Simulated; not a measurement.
In the unnamed program at the PBE level (PAW), HfSi in the orthorhombic phase (Pnma; Hf on 4c, Si on 4c) relaxes to a = 6.896 Å, b = 3.795 Å, c = 5.249 Å. Its formation energy from the elements is -0.81 eV/atom, with no fitted shifts.

Electronic character: metallic (no gap).

Measured, for comparison: ΔH_f (eV/atom) -0.73 [room temperature; 298 K; as given in Amanda Wang, Ryan Kingsbury, Matthew McDermott et al., Scientific Reports (2021), doi:10.1038/s41598-021-94550-5] against -0.81. The calculation is for a static lattice.

The workflow started from a Materials Project entry (that database holds measured and hypothetical structures alike); the Crystallography Open Database files this formula in space group No. 62, but the cells were not matched. Whether it is the stable phase at ambient conditions was not checked. The PBE relaxation kept the symmetry of its start; its stability against distortions is not shown here. No spin polarisation was allowed. The references are the lowest solids computed at this level, not always the standard phases. Spin–orbit coupling is left out wherever it is not named.

Potentials: the earlier of the program's two PAW sets.
